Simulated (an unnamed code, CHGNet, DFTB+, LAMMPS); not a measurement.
**Ladder of methods for the elastic constant C12 of diamond**

Reference value: 125 GPa (measured, low temperature, not corrected to a static lattice; as tabulated in Tanner et al. (2021), arXiv:2110.11888).

```json
[
 {"level (code)": "COMB comb3 (LAMMPS)", "value (GPa)": "159", "cell (Å³/atom)": "5.58"},
 {"level (code)": "DFTB cp2k-nonscc (DFTB+)", "value (GPa)": "?", "cell (Å³/atom)": "5.68"},
 {"level (code)": "CHGNet-r²SCAN (CHGNet)", "value (GPa)": "331", "cell (Å³/atom)": "5.64"},
 {"level (code)": "LDA (unnamed code)", "value (GPa)": "?", "cell (Å³/atom)": "5.51"},
 {"level (code)": "PBE (unnamed code)", "value (GPa)": "125", "cell (Å³/atom)": "5.70"},
 {"level (code)": "PBEsol (unnamed code)", "value (GPa)": "140", "cell (Å³/atom)": "5.61"},
 {"level (code)": "PBE-D3(BJ) (unnamed code)", "value (GPa)": "129", "cell (Å³/atom)": "5.63"},
 {"level (code)": "r²SCAN (unnamed code)", "value (GPa)": "120", "cell (Å³/atom)": "5.64"},
 {"level (code)": "HSE06 (unnamed code)", "value (GPa)": "?", "cell (Å³/atom)": "5.57"}
]
```

Complete the blanks.


- DFTB cp2k-nonscc (DFTB+), value (GPa): 170
- LDA (unnamed code), value (GPa): 149
- HSE06 (unnamed code), value (GPa): 137

Differences against the reference: COMB comb3 +27 %, DFTB cp2k-nonscc +36 %, CHGNet-r²SCAN +165 %, LDA +19.2 %, PBE 0.0 %, PBEsol +12.0 %, PBE-D3(BJ) +3.2 %, r²SCAN -4.0 %, HSE06 +9.6 %.

Leaving aside COMB comb3, which can be fitted to such values or carry a doubt: Nearest, and too close to rank with a margin of 5.0 % (twice that across the reference) picked here for doubts on the reference and the settings, and for temperature and zero-point motion: PBE (0.0 %), PBE-D3(BJ) (+3.2 %), r²SCAN (-4.0 %). CHGNet-r²SCAN (+165 %) misses by most. Within 10 %: PBE, PBE-D3(BJ), r²SCAN, HSE06. The least costly first-principles kind among them: DFT without exact exchange (PBE, PBE-D3(BJ), r²SCAN).

The reference has no zero-point or thermal correction, while the calculations are for a static lattice, so the differences are not the levels' errors alone.  DFTB cp2k-nonscc: this tight-binding set is not self-consistent in the charges. PBE-D3(BJ): the dispersion coefficients are held fixed in the derivatives. Each level is taken at its own relaxed cell. Cutoffs and k meshes differ between the levels. The unnamed code's density-functional and Hartree–Fock values are scalar-relativistic unless marked +SOC, with PAW data made under PBE.

Empirical potentials (COMB comb3) are fitted to chosen data, which need not cover the solid at hand: agreement can be built in, and what lay outside the fit can be far off. Machine-learned potentials (CHGNet-r²SCAN) are trained on DFT data, which may include these solids.

Differences are worked out from the printed values.
